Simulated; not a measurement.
# S2F (doublet): PBE, BLYP, r2SCAN, B97M-V, PBE0, B3LYP, wB97M-V, B2PLYP over vertical spin and charge gaps, def2-QZVPP, part 2 of 3

Gaussian basis; def2-QZVPP, all electrons in the functionals, frozen cores in the correlation of double hybrids and RPA.

### 14 B97M-V, charge 0, doublet

File in.yaml:

```yaml
crystal:
  periodic: [false, false, false]
  atoms:
    - {symbol: F, position_ang: [0.000000, -0.602011, 1.524080]}
    - {symbol: S, position_ang: [0.000000, 0.574572, 0.402582]}
    - {symbol: S, position_ang: [0.000000, -0.217883, -1.305595]}
basis:
  gaussian: {orbitals: "def2-QZVPP.json"}
magnetization: {spin_polarized: true, initial_magnetization: 1}
hamiltonian: {xc: {name: B97M-V}}
```

Run with:

```bash
$ dft run in.yaml --threads 1 --pin off --events-out ev --progress --plain --max-ram 2393MiB
```

The log of the run (excerpt; [...] marks lines left out):

```text
Functional definition: B97M-V
  name "B97M-V"
  cite "Mardirossian & Head-Gordon, J. Chem. Phys. 142, 074111 (2015) doi:10.1063/1.4907719"
  cite "Becke, J. Chem. Phys. 107, 8554 (1997) doi:10.1063/1.475007"
  cite "Vydrov & Van Voorhis, J. Chem. Phys. 133, 244103 (2010) doi:10.1063/1.3521275"
  # Of w^i u^j: cxij and so on, Table III.
[...]
  gx(w, u) = cx00 + cx01*u + cx02*u^2 + (cx10 + cx11*u)*w
[...]
  gos(w, u) = cos00 + cos01*u + cos03*u^3 + cos10*w + cos32*w^3*u^2
[...]
      + integral(e_c_pw_mod_opposite_spin*gos(b97_w_opposite, b97_u_opposite)) + vv10(b, c)
835 factors; their error is unknown
[...]
mean field -24383.10095395 eV, -896.0624325984 hartree, gradient 1.9e-5 eV, S^2 0.754008; 0 other end points of the search recorded, 0 dependent functions left out
reference -24383.10099782 eV, -896.0624342105 hartree; 21, 20 occupied and 176, 177 virtual orbitals, 835 factors
Total energy: -24383.10099782 eV, -896.0624342105 hartree
```

It took 14 s on 1 thread of Arm Neoverse V2, shared host; peak memory 0.32 GiB.

From the report: ⟨S²⟩ of the determinant 0.754 (pure doublet: 0.75).

### 15 B97M-V, charge 0, quartet

in.yaml: that of step 14 with these lines changed.

```diff
@@ -8,3 +8,3 @@
   gaussian: {orbitals: "def2-QZVPP.json"}
-magnetization: {spin_polarized: true, initial_magnetization: 1}
+magnetization: {spin_polarized: true, initial_magnetization: 3}
 hamiltonian: {xc: {name: B97M-V}}
```

The command is unchanged.

The log of the run (excerpt; [...] marks lines left out):

```text
Functional definition: B97M-V
  name "B97M-V"
  cite "Mardirossian & Head-Gordon, J. Chem. Phys. 142, 074111 (2015) doi:10.1063/1.4907719"
  cite "Becke, J. Chem. Phys. 107, 8554 (1997) doi:10.1063/1.475007"
  cite "Vydrov & Van Voorhis, J. Chem. Phys. 133, 244103 (2010) doi:10.1063/1.3521275"
  # Of w^i u^j: cxij and so on, Table III.
[...]
  gx(w, u) = cx00 + cx01*u + cx02*u^2 + (cx10 + cx11*u)*w
[...]
  gos(w, u) = cos00 + cos01*u + cos03*u^3 + cos10*w + cos32*w^3*u^2
[...]
      + integral(e_c_pw_mod_opposite_spin*gos(b97_w_opposite, b97_u_opposite)) + vv10(b, c)
835 factors; their error is unknown
[...]
mean field -24378.76242677 eV, -895.9029946651 hartree, gradient 1.3e-5 eV, S^2 3.760111; 5 other end points of the search recorded, 0 dependent functions left out
reference -24378.76247331 eV, -895.9029963755 hartree; 22, 19 occupied and 175, 178 virtual orbitals, 835 factors
Total energy: -24378.76247331 eV, -895.9029963755 hartree
```

It took 42 s on 1 thread of Arm Neoverse V2, shared host; peak memory 0.47 GiB.

From the report: ⟨S²⟩ of the determinant 3.760 (pure quartet: 3.75).

From charge 0, doublet: +418.6 kJ/mol.

### 16 B97M-V, charge 1, singlet

in.yaml: that of step 15 with these lines changed.

```diff
@@ -8,3 +8,4 @@
   gaussian: {orbitals: "def2-QZVPP.json"}
-magnetization: {spin_polarized: true, initial_magnetization: 3}
+total_charge: 1
+magnetization: {spin_polarized: true, initial_magnetization: 0}
 hamiltonian: {xc: {name: B97M-V}}
```

Launched as before.

The log of the run (excerpt; [...] marks lines left out):

```text
Functional definition: B97M-V
  name "B97M-V"
  cite "Mardirossian & Head-Gordon, J. Chem. Phys. 142, 074111 (2015) doi:10.1063/1.4907719"
  cite "Becke, J. Chem. Phys. 107, 8554 (1997) doi:10.1063/1.475007"
  cite "Vydrov & Van Voorhis, J. Chem. Phys. 133, 244103 (2010) doi:10.1063/1.3521275"
  # Of w^i u^j: cxij and so on, Table III.
[...]
  gx(w, u) = cx00 + cx01*u + cx02*u^2 + (cx10 + cx11*u)*w
[...]
  gos(w, u) = cos00 + cos01*u + cos03*u^3 + cos10*w + cos32*w^3*u^2
[...]
      + integral(e_c_pw_mod_opposite_spin*gos(b97_w_opposite, b97_u_opposite)) + vv10(b, c)
835 factors; their error is unknown
[...]
mean field -24373.70412445 eV, -895.7171054837 hartree, gradient 2.6e-5 eV, S^2 0.000000; 2 other end points of the search recorded, 0 dependent functions left out
reference -24373.70417146 eV, -895.7171072111 hartree; 20, 20 occupied and 177, 177 virtual orbitals, 835 factors
Total energy: -24373.70417146 eV, -895.7171072111 hartree
```

Wall time 17 s (1 thread of Arm Neoverse V2, shared host); peak memory 0.32 GiB.

From the report: ⟨S²⟩ of the determinant 0.000 (pure singlet: 0.00).

From charge 0, doublet: +906.7 kJ/mol.

### 17 B97M-V, charge 1, triplet

in.yaml: that of step 16 with these lines changed.

```diff
@@ -9,3 +9,3 @@
 total_charge: 1
-magnetization: {spin_polarized: true, initial_magnetization: 0}
+magnetization: {spin_polarized: true, initial_magnetization: 2}
 hamiltonian: {xc: {name: B97M-V}}
```

Launched as before.

The log of the run (excerpt; [...] marks lines left out):

```text
Functional definition: B97M-V
  name "B97M-V"
  cite "Mardirossian & Head-Gordon, J. Chem. Phys. 142, 074111 (2015) doi:10.1063/1.4907719"
  cite "Becke, J. Chem. Phys. 107, 8554 (1997) doi:10.1063/1.475007"
  cite "Vydrov & Van Voorhis, J. Chem. Phys. 133, 244103 (2010) doi:10.1063/1.3521275"
  # Of w^i u^j: cxij and so on, Table III.
[...]
  gx(w, u) = cx00 + cx01*u + cx02*u^2 + (cx10 + cx11*u)*w
[...]
  gos(w, u) = cos00 + cos01*u + cos03*u^3 + cos10*w + cos32*w^3*u^2
[...]
      + integral(e_c_pw_mod_opposite_spin*gos(b97_w_opposite, b97_u_opposite)) + vv10(b, c)
835 factors; their error is unknown
[...]
mean field -24372.25253041 eV, -895.6637603865 hartree, gradient 2.7e-5 eV, S^2 2.009367; 4 other end points of the search recorded, 0 dependent functions left out
reference -24372.25257905 eV, -895.6637621738 hartree; 21, 19 occupied and 176, 178 virtual orbitals, 835 factors
Total energy: -24372.25257905 eV, -895.6637621738 hartree
```

It took 33 s on 1 thread of Arm Neoverse V2, shared host; peak memory 0.47 GiB.

From the report: ⟨S²⟩ of the determinant 2.009 (pure triplet: 2.00).

From charge 0, doublet: +1046.7 kJ/mol.

### 18 PBE0, charge 0, doublet

in.yaml: that of step 17 with these lines changed.

```diff
@@ -8,4 +8,4 @@
   gaussian: {orbitals: "def2-QZVPP.json"}
-total_charge: 1
-magnetization: {spin_polarized: true, initial_magnetization: 2}
-hamiltonian: {xc: {name: B97M-V}}
+magnetization: {spin_polarized: true, initial_magnetization: 1}
+hamiltonian: {xc: {name: PBE0}}
+output: {orbitals: {seedname: orbitals}}
```

Launched as before.

The log of the run (excerpt; [...] marks lines left out):

```text
Functional definition: PBE0
  name "PBE0"
  cite "Adamo & Barone, J. Chem. Phys. 110, 6158 (1999) doi:10.1063/1.478522"
  cite "Perdew, Burke & Ernzerhof, Phys. Rev. Lett. 77, 3865 (1996) doi:10.1103/PhysRevLett.77.3865"
  parent pbe
[...]
931 factors; their error is unknown
[...]
mean field -24379.66924189 eV, -895.9363195060 hartree, gradient 6.1e-5 eV, S^2 0.757033; 0 other end points of the search recorded, 0 dependent functions left out
reference -24379.66926424 eV, -895.9363203274 hartree; 21, 20 occupied and 176, 177 virtual orbitals, 931 factors
Total energy: -24379.66926424 eV, -895.9363203274 hartree
```

It took 7 s on 1 thread of Arm Neoverse V2, shared host; peak memory 0.43 GiB.

From the report: ⟨S²⟩ of the determinant 0.757 (pure doublet: 0.75).

### 19 PBE0, charge 0, quartet

in.yaml: that of step 18 with these lines changed.

```diff
@@ -8,3 +8,3 @@
   gaussian: {orbitals: "def2-QZVPP.json"}
-magnetization: {spin_polarized: true, initial_magnetization: 1}
+magnetization: {spin_polarized: true, initial_magnetization: 3}
 hamiltonian: {xc: {name: PBE0}}
```

Same command.

The log of the run (excerpt; [...] marks lines left out):

```text
Functional definition: PBE0
  name "PBE0"
  cite "Adamo & Barone, J. Chem. Phys. 110, 6158 (1999) doi:10.1063/1.478522"
  cite "Perdew, Burke & Ernzerhof, Phys. Rev. Lett. 77, 3865 (1996) doi:10.1103/PhysRevLett.77.3865"
  parent pbe
[...]
931 factors; their error is unknown
[...]
mean field -24375.46630813 eV, -895.7818645392 hartree, gradient 3.9e-5 eV, S^2 3.761600; 3 other end points of the search recorded, 0 dependent functions left out
reference -24375.46633252 eV, -895.7818654354 hartree; 22, 19 occupied and 175, 178 virtual orbitals, 931 factors
Total energy: -24375.46633252 eV, -895.7818654354 hartree
```

It took 11 s on 1 thread of Arm Neoverse V2, shared host; peak memory 0.43 GiB.

From the report: ⟨S²⟩ of the determinant 3.762 (pure quartet: 3.75).

From charge 0, doublet: +405.5 kJ/mol.

### 20 PBE0, charge 1, singlet

in.yaml: that of step 19 with these lines changed.

```diff
@@ -8,3 +8,4 @@
   gaussian: {orbitals: "def2-QZVPP.json"}
-magnetization: {spin_polarized: true, initial_magnetization: 3}
+total_charge: 1
+magnetization: {spin_polarized: true, initial_magnetization: 0}
 hamiltonian: {xc: {name: PBE0}}
```

The command is unchanged.

The log of the run (excerpt; [...] marks lines left out):

```text
Functional definition: PBE0
  name "PBE0"
  cite "Adamo & Barone, J. Chem. Phys. 110, 6158 (1999) doi:10.1063/1.478522"
  cite "Perdew, Burke & Ernzerhof, Phys. Rev. Lett. 77, 3865 (1996) doi:10.1103/PhysRevLett.77.3865"
  parent pbe
[...]
931 factors; their error is unknown
[...]
mean field -24370.13450466 eV, -895.5859243758 hartree, gradient 2.4e-5 eV, S^2 0.000000; 2 other end points of the search recorded, 0 dependent functions left out
reference -24370.13452906 eV, -895.5859252724 hartree; 20, 20 occupied and 177, 177 virtual orbitals, 931 factors
Total energy: -24370.13452906 eV, -895.5859252724 hartree
```

It took 11 s on 1 thread of Arm Neoverse V2, shared host; peak memory 0.44 GiB.

From the report: ⟨S²⟩ of the determinant 0.000 (pure singlet: 0.00).

From charge 0, doublet: +920.0 kJ/mol.

### 21 PBE0, charge 1, triplet

in.yaml: that of step 20 with these lines changed.

```diff
@@ -9,3 +9,3 @@
 total_charge: 1
-magnetization: {spin_polarized: true, initial_magnetization: 0}
+magnetization: {spin_polarized: true, initial_magnetization: 2}
 hamiltonian: {xc: {name: PBE0}}
```

Same command.

The log of the run (excerpt; [...] marks lines left out):

```text
Functional definition: PBE0
  name "PBE0"
  cite "Adamo & Barone, J. Chem. Phys. 110, 6158 (1999) doi:10.1063/1.478522"
  cite "Perdew, Burke & Ernzerhof, Phys. Rev. Lett. 77, 3865 (1996) doi:10.1103/PhysRevLett.77.3865"
  parent pbe
[...]
931 factors; their error is unknown
[...]
mean field -24368.85686163 eV, -895.5389718603 hartree, gradient 4.2e-5 eV, S^2 2.013974; 1 other end points of the search recorded, 0 dependent functions left out
reference -24368.85688676 eV, -895.5389727838 hartree; 21, 19 occupied and 176, 178 virtual orbitals, 931 factors
Total energy: -24368.85688676 eV, -895.5389727838 hartree
```

Run time: 9 s. Hardware: 1 thread of Arm Neoverse V2, shared host; peak memory 0.43 GiB.

From the report: ⟨S²⟩ of the determinant 2.014 (pure triplet: 2.00).

From charge 0, doublet: +1043.2 kJ/mol.

### 22 B3LYP, charge 0, doublet

File in.yaml:

```yaml
crystal:
  periodic: [false, false, false]
  atoms:
    - {symbol: F, position_ang: [0.000000, -0.602011, 1.524080]}
    - {symbol: S, position_ang: [0.000000, 0.574572, 0.402582]}
    - {symbol: S, position_ang: [0.000000, -0.217883, -1.305595]}
basis:
  gaussian: {orbitals: "def2-QZVPP.json"}
magnetization: {spin_polarized: true, initial_magnetization: 1}
hamiltonian: {xc: {name: B3LYP}}
```

Same command.

The log of the run (excerpt; [...] marks lines left out):

```text
Functional definition: B3LYP
  name "B3LYP"
  cite "Stephens, Devlin, Chabalowski & Frisch, J. Phys. Chem. 98, 11623 (1994) doi:10.1021/j100096a001"
  cite "Becke, Phys. Rev. A 38, 3098 (1988) doi:10.1103/PhysRevA.38.3098"
  cite "Lee, Yang & Parr, Phys. Rev. B 37, 785 (1988) doi:10.1103/PhysRevB.37.785"
  cite "Vosko, Wilk & Nusair, Can. J. Phys. 58, 1200 (1980) doi:10.1139/p80-159"
[...]
881 factors; their error is unknown
[...]
mean field -24390.75443233 eV, -896.3436927408 hartree, gradient 2.0e-5 eV, S^2 0.755394; 0 other end points of the search recorded, 0 dependent functions left out
reference -24390.75461906 eV, -896.3436996033 hartree; 21, 20 occupied and 176, 177 virtual orbitals, 881 factors
Total energy: -24390.75461906 eV, -896.3436996033 hartree
```

Run time: 7 s. Hardware: 1 thread of Arm Neoverse V2, shared host; peak memory 0.42 GiB.

From the report: ⟨S²⟩ of the determinant 0.755 (pure doublet: 0.75).

### 23 B3LYP, charge 0, quartet

in.yaml: that of step 22 with these lines changed.

```diff
@@ -8,3 +8,3 @@
   gaussian: {orbitals: "def2-QZVPP.json"}
-magnetization: {spin_polarized: true, initial_magnetization: 1}
+magnetization: {spin_polarized: true, initial_magnetization: 3}
 hamiltonian: {xc: {name: B3LYP}}
```

The command is unchanged.

The log of the run (excerpt; [...] marks lines left out):

```text
Functional definition: B3LYP
  name "B3LYP"
  cite "Stephens, Devlin, Chabalowski & Frisch, J. Phys. Chem. 98, 11623 (1994) doi:10.1021/j100096a001"
  cite "Becke, Phys. Rev. A 38, 3098 (1988) doi:10.1103/PhysRevA.38.3098"
  cite "Lee, Yang & Parr, Phys. Rev. B 37, 785 (1988) doi:10.1103/PhysRevB.37.785"
  cite "Vosko, Wilk & Nusair, Can. J. Phys. 58, 1200 (1980) doi:10.1139/p80-159"
[...]
881 factors; their error is unknown
[...]
mean field -24386.47076505 eV, -896.1862708719 hartree, gradient 1.2e-5 eV, S^2 3.759065; 3 other end points of the search recorded, 0 dependent functions left out
reference -24386.47095950 eV, -896.1862780178 hartree; 22, 19 occupied and 175, 178 virtual orbitals, 881 factors
Total energy: -24386.47095950 eV, -896.1862780178 hartree
```

It took 11 s on 1 thread of Arm Neoverse V2, shared host; peak memory 0.43 GiB.

From the report: ⟨S²⟩ of the determinant 3.759 (pure quartet: 3.75).

From charge 0, doublet: +413.3 kJ/mol.

### 24 B3LYP, charge 1, singlet

in.yaml: that of step 23 with these lines changed.

```diff
@@ -8,3 +8,4 @@
   gaussian: {orbitals: "def2-QZVPP.json"}
-magnetization: {spin_polarized: true, initial_magnetization: 3}
+total_charge: 1
+magnetization: {spin_polarized: true, initial_magnetization: 0}
 hamiltonian: {xc: {name: B3LYP}}
```

Same command.

The log of the run (excerpt; [...] marks lines left out):

```text
Functional definition: B3LYP
  name "B3LYP"
  cite "Stephens, Devlin, Chabalowski & Frisch, J. Phys. Chem. 98, 11623 (1994) doi:10.1021/j100096a001"
  cite "Becke, Phys. Rev. A 38, 3098 (1988) doi:10.1103/PhysRevA.38.3098"
  cite "Lee, Yang & Parr, Phys. Rev. B 37, 785 (1988) doi:10.1103/PhysRevB.37.785"
  cite "Vosko, Wilk & Nusair, Can. J. Phys. 58, 1200 (1980) doi:10.1139/p80-159"
[...]
881 factors; their error is unknown
[...]
mean field -24381.28167262 eV, -895.9955752423 hartree, gradient 1.4e-5 eV, S^2 0.000000; 2 other end points of the search recorded, 0 dependent functions left out
reference -24381.28187209 eV, -895.9955825731 hartree; 20, 20 occupied and 177, 177 virtual orbitals, 881 factors
Total energy: -24381.28187209 eV, -895.9955825731 hartree
```

Run time: 10 s. Hardware: 1 thread of Arm Neoverse V2, shared host; peak memory 0.42 GiB.

From the report: ⟨S²⟩ of the determinant 0.000 (pure singlet: 0.00).

From charge 0, doublet: +914.0 kJ/mol.

(Continued in part 3 of 3.)
